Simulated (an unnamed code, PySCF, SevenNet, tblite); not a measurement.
**Zinc-blende AlSb, cohesive energy**

Reference value: 3.31 eV/atom (measured, zero-point energy (9/8 kB θD) added and atomic spin-orbit splittings removed, spin-orbit-averaged atoms; as tabulated in Paulus et al. (1996), arXiv:cond-mat/9605064).

```
level (code)                   value (eV/atom)  cell (Å³/atom)
-----------------------------  ---------------  --------------
GFN1-xTB (tblite)                         6.31           26.01
SevenNet-l3i5                             3.12           30.33
LDA (unnamed code)                              3.98           28.47
PBE (PySCF)                                  ?           30.43
PBEsol (unnamed code)                           3.58           29.18
PBE-D4 (unnamed code)                           3.57           29.02
rVV10 (unnamed code)                            3.45           30.49
r²SCAN (unnamed code)                              ?           29.46
r²SCAN+rVV10 (unnamed code)                     3.51           29.19
B3LYP (VWN-RPA form) (unnamed code)             2.89           30.37
r²SCAN0 (unnamed code)                             ?           28.98
Hartree–Fock (unnamed code)                        ?           30.44
```

Problem. Fill in the missing entries.

Solution. 
- PBE (PySCF), value (eV/atom): 3.10 ± 0.05
- r²SCAN (unnamed code), value (eV/atom): 3.34
- r²SCAN0 (unnamed code), value (eV/atom): 3.29
- Hartree–Fock (unnamed code), value (eV/atom): 1.91

Errors against the reference: GFN1-xTB +3.00 eV/atom, SevenNet-l3i5 -0.19 eV/atom, LDA +0.67 eV/atom, PBE -0.21 eV/atom, PBEsol +0.27 eV/atom, PBE-D4 +0.26 eV/atom, rVV10 +0.14 eV/atom, r²SCAN +0.03 eV/atom, r²SCAN+rVV10 +0.20 eV/atom, B3LYP (VWN-RPA form) -0.42 eV/atom, r²SCAN0 -0.02 eV/atom, Hartree–Fock -1.40 eV/atom.

Leaving aside GFN1-xTB (doubt noted below), SevenNet-l3i5 (doubt noted below): Once the reference is moved by up to 0.10 eV/atom (a margin picked here for doubts on the reference and the settings) and values within 0.03 eV/atom count as equal, the nearest can be r²SCAN0 (-0.02 eV/atom), r²SCAN (+0.03 eV/atom), rVV10 (+0.14 eV/atom) or PBE (-0.21 eV/atom). Among them Hartree–Fock (-1.40 eV/atom) misses by most.

Free atoms are spin-polarised, in the lowest state found; at levels without +SOC their spin–orbit coupling is left out.  A ± on a computed value is a rough bar: the spread of its extrapolation, a floor set from checks against published values, or a statistical error. Density-functional levels without +SOC have no spin–orbit coupling, which shifts binding energies of heavy elements. GFN1-xTB: the free atoms are run in the same model without spin. GFN1-xTB: the method was fitted mainly to molecules. GFN1-xTB: the run uses a supercell at the zone centre in place of a k mesh. SevenNet-l3i5: free atoms can lie outside what these potentials were trained on. Each level is taken at its own relaxed cell. Cutoffs and k meshes differ between the levels. The unnamed code's density-functional and Hartree–Fock values are scalar-relativistic unless marked +SOC, with PAW data made under PBE.

Machine-learned potentials (SevenNet-l3i5) are trained on DFT data: a solid inside that data is no test of them.

Differences are worked out from the printed values.
